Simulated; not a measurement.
Here is the system:

InSb:
```xyz
2
Lattice="0.0000 3.2250 3.2250 3.2250 0.0000 3.2250 3.2250 3.2250 0.0000" Properties=species:S:1:pos:R:3 pbc="T T T"
In     0.0000     0.0000     0.0000
Sb     4.8374     4.8374     4.8374
```

This is the LDA-relaxed structure.

Q: All from plane-wave PAW LDA, unless another level is named. Predict the bulk modulus (Birch–Murnaghan fit).

A: 464 kbar.

Q: Next, the highest zone-centre frequency?

A: 178 cm⁻¹.

Space group F-43m (zinc blende). The cell was relaxed with LDA under the symmetry of its start; of distortions, only those at the zone centre were tested. The measured gap is 0.26 eV (E0, Γ; static lattice; as given in arXiv:2302.06325), which this level misses. As this level gives no gap, phonon frequencies hold no LO–TO term and depend on the k-mesh and smearing (Fermi–Dirac, 0.1 eV here). Spin–orbit coupling is left out wherever it is not named.

Potentials: the earlier of the program's two PAW sets. The files were generated under PBE; for other functionals the program regenerates the frozen cores, and for LDA and PBEsol the local potential too.
